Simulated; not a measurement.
**Rock-salt LiBr**

These are r²SCAN (PAW) values and carry that method's errors.

Run with plane-wave cutoff 560 eV, 10×10×10 k mesh, Fermi–Dirac smearing 0.01 eV, scalar-relativistic PAW data made under PBE.

Cell (relaxed at this level):

```
LiBr
1.0
    0.00000     2.74024     2.74024
    2.74024     0.00000     2.74024
    2.74024     2.74024     0.00000
Li Br
1 1
Direct
  0.00000   0.00000   0.00000
  0.50000   0.50000   0.50000
```

```json
{
 "band_gap": "5.87 eV"
}
```

Measured, for comparison: band gap 7.6 eV (temperature not stated, not corrected to a static lattice; as tabulated in Abedi et al. (2022), arXiv:2211.14644).

Spin–orbit coupling is not included.

Computed values are for the static lattice.
